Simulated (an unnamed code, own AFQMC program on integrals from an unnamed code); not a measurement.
# AlSiH3+ (doublet): quantum Monte Carlo beside coupled cluster, cc-pVTZ, part 2 of 2

unnamed code, Gaussian basis, and an in-house AFQMC program on its integrals; all values are calculated; cc-pVTZ, frozen cores.

## (9) wB97M-V (unrestricted)

Input file in.yaml:

```yaml
crystal:
  periodic: [false, false, false]
  atoms:
    - {symbol: Si, position_ang: [-1.171874, 0.006317, 0.021992]}
    - {symbol: Al, position_ang: [1.416563, -0.007636, -0.026584]}
    - {symbol: H, position_ang: [-1.748562, 1.388936, 0.007564]}
    - {symbol: H, position_ang: [-1.736469, -0.658410, 1.240098]}
    - {symbol: H, position_ang: [-1.781536, -0.702136, -1.148828]}
basis:
  gaussian: {orbitals: cc-pVTZ}
total_charge: 1
magnetization: {spin_polarized: true, initial_magnetization: 1}
hamiltonian: {xc: {name: wB97M-V}}
output: {orbitals: {seedname: orbitals}}
```

Run with:

```
$ dft run in.yaml --threads 1 --pin off --events-out ev --progress --plain --max-ram 5632MiB --backend cpu
```

Output (excerpt; [...] marks lines left out):

```text
Functional definition: wB97M-V
  name "wB97M-V"
  cite "Mardirossian & Head-Gordon, J. Chem. Phys. 144, 214110 (2016) doi:10.1063/1.4952647"
  cite "Becke, J. Chem. Phys. 107, 8554 (1997) doi:10.1063/1.475007"
  cite "Vydrov & Van Voorhis, J. Chem. Phys. 133, 244103 (2010) doi:10.1063/1.3521275"
  # Of w^i u^j: cxij and so on, Table III.
[...]
  gx(w, u) = 1 - cx + cx01*u + cx10*w
  gss(w, u) = css00 + css04*u^4 + css10*w + css20*w^2 + css43*w^4*u^3
  gos(w, u) = cos00 + cos10*w + (cos20 + cos21*u)*w^2 + (cos60 + cos61*u)*w^6
[...]
      + integral(e_c_pw_mod_opposite_spin*gos(b97_w_opposite, b97_u_opposite)) + vv10(b, c)
737 factors; their error is unknown
178 factors; integrals over basis functions are off by at most 5.8e-5 eV
[...]
mean field -14513.61702160 eV, -533.3655878608 hartree, gradient 8.2e-5 eV, S^2 0.755811; 0 other end points of the search recorded, 0 dependent functions left out
reference -14513.61706721 eV, -533.3655895370 hartree; 15, 14 occupied and 95, 96 virtual orbitals, 737 factors
Total energy: -14513.61706721 eV, -533.3655895370 hartree
```

Run time: 7.5 s. Hardware: 1 thread of AMD EPYC 7R13 (Zen 3), shared host; peak memory 1.9 GiB.

From the report: ⟨S²⟩ of the determinant 0.756 (pure doublet: 0.75).

## (10) B2PLYP (unrestricted)

Changes to in.yaml since step 9:

```diff
@@ -12,3 +12,3 @@
 magnetization: {spin_polarized: true, initial_magnetization: 1}
-hamiltonian: {xc: {name: wB97M-V}}
-output: {orbitals: {seedname: orbitals}}
+hamiltonian: {xc: {name: B2PLYP}}
+correlation: {electrons: outside_noble_gas}
```

Launched as before.

Output (excerpt; [...] marks lines left out):

```text
Functional definition: B2PLYP
  name "B2PLYP"
  cite "Grimme, J. Chem. Phys. 124, 034108 (2006) doi:10.1063/1.2148954"
  cite "Becke, Phys. Rev. A 38, 3098 (1988) doi:10.1103/PhysRevA.38.3098"
  cite "Lee, Yang & Parr, Phys. Rev. B 37, 785 (1988) doi:10.1103/PhysRevB.37.785"
[...]
649 factors; integrals over basis functions are off by at most 9.3e-4 eV
[...]
mean field -14506.94674459 eV, -533.1204597019 hartree, gradient 7.2e-6 eV, S^2 0.766378; 0 other end points of the search recorded, 0 dependent functions left out
10 core orbitals not correlated: weight in the atoms' cores, before any rotation towards them, 1.000 or more for the frozen orbitals, at most 0.000 for the correlated occupied ones
reference -14506.94689693 eV, -533.1204653002 hartree; 5, 4 occupied and 95, 96 virtual orbitals, 649 factors
second order -5.26819449 eV of doubles, -0.00000000 eV of singles
Total energy: -14508.36930944 eV, -533.1727379959 hartree
```

It took 3 s on 1 thread of AMD EPYC 7R13 (Zen 3), shared host; peak memory 1.9 GiB.

From the report: ⟨S²⟩ of the determinant 0.766 (pure doublet: 0.75).

## (11) Phaseless AFQMC, CISD trial on UHF

It reads the integrals that the CCSD(T) run on this determinant wrote.

Run with:

```
$ afqmc ham --method phaseless --trial cisd --walkers 400 --populations 10 --least-time 60 --time-step 0.005 --steps-per-block 50 --equilibration-blocks 28 --max-blocks 4000 --target-error 0.00018 --factor-cut 1e-05 --start spin_pure --seed 5164 --release-times 0.24,0.51,0.99,1.62,2.4 --release-step 0.03 --release-every 3 --taylor-order 6
```

Output:

```text
orbitals 100  electrons 5 4  factors 627 of 649
reference energy -532.32891339 Eh
CCSD correlation -0.18887575 Eh in 12 cycles, weight of the determinant in the CISD state 0.8738
energy of the start -532.516715 Eh
 block  time / (1/Eh)  mean weight  energy / Eh
     1     0.250  0.9998  -532.515089
     2     0.500  0.9989  -532.516004
     3     0.750  0.9998  -532.517200
     4     1.000  1.0002  -532.519139
     5     1.250  0.9999  -532.520259
     6     1.500  0.9996  -532.520858
     7     1.750  1.0003  -532.520896
     8     2.000  0.9994  -532.521755
     9     2.250  0.9999  -532.521464
    10     2.500  1.0001  -532.522488
    13     3.250  0.9998  -532.523989
    16     4.000  0.9986  -532.524448
    19     4.750  0.9991  -532.525024
    22     5.500  0.9989  -532.524527
    25     6.250  1.0001  -532.525420
    28     7.000  1.0002  -532.526188
    31     7.750  1.0005  -532.525633
    34     8.500  1.0006  -532.522437
    37     9.250  0.9998  -532.523189
    40    10.000  0.9992  -532.525534
    43    10.750  0.9997  -532.523718
    46    11.500  1.0001  -532.523729
    49    12.250  1.0003  -532.523534
    52    13.000  1.0000  -532.524447
    55    13.750  1.0002  -532.523941
    58    14.500  1.0006  -532.525362
    61    15.250  1.0002  -532.525435
    64    16.000  1.0002  -532.523151
    67    16.750  0.9999  -532.523803
    70    17.500  1.0006  -532.523928
    73    18.250  1.0000  -532.525889
    76    19.000  1.0001  -532.524103
    79    19.750  0.9998  -532.523012
    82    20.500  1.0002  -532.523952
    85    21.250  0.9998  -532.523994
    88    22.000  0.9990  -532.523694
    91    22.750  0.9996  -532.523060
    94    23.500  1.0003  -532.524241
    97    24.250  1.0000  -532.524829
   100    25.000  1.0002  -532.523301
   103    25.750  0.9996  -532.524482
   106    26.500  1.0006  -532.523491
   109    27.250  1.0002  -532.524403
   112    28.000  1.0003  -532.524033
   115    28.750  1.0004  -532.525886
   118    29.500  0.9999  -532.525632
   121    30.250  1.0003  -532.524947
   124    31.000  0.9998  -532.525457
   127    31.750  1.0000  -532.524603
   130    32.500  1.0000  -532.524127
   133    33.250  0.9995  -532.526242
   136    34.000  1.0002  -532.524231
   139    34.750  1.0000  -532.525838
   142    35.500  0.9998  -532.525671
   145    36.250  1.0003  -532.523676
   148    37.000  1.0004  -532.524631
error from the spread of 10 populations
released: time / (1/Eh)  energy / Eh  error  mean overlap
  0.24  -532.524599  0.000134  0.9967
  0.51  -532.524644  0.000192  1.0016
  0.99  -532.524985  0.000172  0.9995
  1.62  -532.525129  0.000117  0.9793
  2.40  -532.525405  0.000184  0.9687
energy -532.524309 +/- 0.000160 Eh
```

Energy -14490.7247 ± 0.0043 eV. Caveats: constraint bias not in the error.

## (12) Phaseless AFQMC, single-determinant trial on UHF

It reads the integrals that the CCSD(T) run on this determinant wrote.

Run with:

```
$ afqmc ham --method phaseless --trial hf --walkers 400 --populations 10 --least-time 40 --time-step 0.005 --steps-per-block 20 --equilibration-blocks 112 --max-blocks 4000 --target-error 0.0009000000000000001 --factor-cut 1e-05 --start spin_pure --seed 9844 --taylor-order 6
```

Output:

```text
orbitals 100  electrons 5 4  factors 627 of 649
reference energy -532.32891339 Eh
CCSD correlation -0.18887575 Eh in 12 cycles, weight of the determinant in the CISD state 0.8738
energy of the start -532.329364 Eh
 block  time / (1/Eh)  mean weight  energy / Eh
     1     0.100  1.0015  -532.365408
     2     0.200  1.0002  -532.391736
     3     0.300  1.0010  -532.413122
     4     0.400  1.0008  -532.425677
     5     0.500  1.0000  -532.438101
     6     0.600  1.0012  -532.452428
     7     0.700  1.0008  -532.460425
     8     0.800  1.0005  -532.465199
     9     0.900  0.9991  -532.473415
    10     1.000  1.0000  -532.481161
    11     1.100  1.0005  -532.483614
    21     2.100  0.9999  -532.511180
    31     3.100  1.0000  -532.519535
    41     4.100  1.0000  -532.518701
    51     5.100  1.0000  -532.516148
    61     6.100  1.0007  -532.532673
    71     7.100  0.9997  -532.537046
    81     8.100  0.9995  -532.526759
    91     9.100  0.9989  -532.520460
   101    10.100  1.0004  -532.517088
   111    11.100  0.9995  -532.520413
   121    12.100  0.9996  -532.528164
   131    13.100  0.9993  -532.521576
   141    14.100  0.9998  -532.510682
   151    15.100  0.9996  -532.519005
   161    16.100  1.0004  -532.525121
   171    17.100  1.0000  -532.536039
   181    18.100  0.9992  -532.530161
   191    19.100  1.0009  -532.521973
   201    20.100  0.9994  -532.531139
   211    21.100  0.9997  -532.530057
   221    22.100  1.0002  -532.525999
   231    23.100  1.0003  -532.527233
   241    24.100  0.9988  -532.520604
   251    25.100  1.0007  -532.529159
   261    26.100  1.0003  -532.536943
   271    27.100  1.0004  -532.532878
   281    28.100  1.0001  -532.533546
   291    29.100  0.9991  -532.522182
   301    30.100  1.0007  -532.524778
   311    31.100  0.9999  -532.542490
   321    32.100  1.0002  -532.522163
   331    33.100  1.0000  -532.526782
   341    34.100  0.9999  -532.532878
   351    35.100  1.0006  -532.516415
   361    36.100  1.0013  -532.518805
   371    37.100  1.0002  -532.527354
   381    38.100  0.9998  -532.520672
   391    39.100  0.9998  -532.514830
   401    40.100  1.0001  -532.520904
   411    41.100  1.0002  -532.518756
   421    42.100  1.0003  -532.517579
error from the spread of 10 populations
energy -532.524420 +/- 0.000891 Eh
```

Energy -14490.7277 ± 0.0243 eV. Caveats: constraint bias not in the error.

## (13) Free-projection AFQMC, CISD trial on UHF

It reads the integrals that the CCSD(T) run on this determinant wrote.

Run with:

```
$ afqmc ham --method free --trial cisd --walkers 400 --time-step 0.03 --max-blocks 4000 --target-error 0.00036 --factor-cut 1e-05 --seed 7311 --times 0,0.3,0.6,1.2,1.8,2.4,3.6,4.8,6 --taylor-order 8
```

Output:

```text
orbitals 100  electrons 5 4  factors 627 of 649
reference energy -532.32891339 Eh
CCSD correlation -0.18887575 Eh in 12 cycles, weight of the determinant in the CISD state 0.8738
repeat  energy at the last time / Eh  error
    10  -532.523485  0.000814
    20  -532.523467  0.000488
    30  -532.523781  0.000477
    40  -532.524213  0.000433
    50  -532.524595  0.000397
    60  -532.524504  0.000363
    70  -532.524553  0.000359
time / (1/Eh)  energy / Eh  error  mean overlap
  0.00  -532.517808  0.000043  1.1449
  0.30  -532.521169  0.000043  1.1417
  0.60  -532.522705  0.000061  1.1435
  1.20  -532.523996  0.000074  1.1420
  1.80  -532.524557  0.000084  1.1340
  2.40  -532.524436  0.000111  1.1542
  3.60  -532.525114  0.000161  1.1358
  4.80  -532.525098  0.000227  1.1293
  6.00  -532.524513  0.000355  1.1555
energy -532.524513 +/- 0.000355 Eh
```

Hardware: 1 × NVIDIA H100 80GB HBM3 with 2 threads of AMD EPYC 7R13 (Zen 3), shared host.

Energy -14490.7302 ± 0.0097 eV. Caveats: remainder of the start not in the error.

## (14) AFQMC on the ladder

On the UHF determinant, counted from CCSD(T) (a yardstick, not exact):

| level | energy (eV) | from CCSD(T) (meV) | statistical error (meV) |
| --- | --- | --- | --- |
| HF | -14485.4077 | +5296.4 |  |
| MP2 | -14489.5495 | +1154.5 |  |
| CCSD | -14490.5472 | +156.8 |  |
| CCSD(T) | -14490.7040 | 0.0 |  |
| Phaseless AFQMC, CISD trial, step 0.005, 400 walkers | -14490.7247 | -20.6 | 4.3 |
| Phaseless AFQMC, single-determinant trial, step 0.005, 400 walkers | -14490.7277 | -23.6 | 24.3 |
| Free-projection AFQMC, CISD trial, step 0.03, 400 walkers | -14490.7302 | -26.2 | 9.7 |

The functionals' totals stand on their own zeros and serve differences with other points: PBE -14506.934 eV; r2SCAN -14513.281 eV; PBE0 -14508.381 eV; B3LYP -14516.176 eV; wB97M-V -14513.617 eV; B2PLYP -14508.369 eV.

## (15) Summary of results

What follows sums up all 2 parts.

| quantity | value |
| --- | --- |
| Phaseless AFQMC, CISD trial on UHF from CCSD(T) | -20.6 ± 4.3 meV |
| Phaseless AFQMC, single-determinant trial on UHF from CCSD(T) | -23.6 ± 24.3 meV |
| Free-projection AFQMC, CISD trial on UHF from CCSD(T) | -26.2 ± 9.7 meV |

In words: On UHF the phaseless walk with the CISD trial lies -20.6 meV from CCSD(T), 5 times its error bar. Free projection has no constraint; at the last time it gives -26.2 ± 9.7 meV, and from a start that isn't spin pure other spins can mix in. Error bars are statistical and leave out the constraint, the time step and what remains of the start.
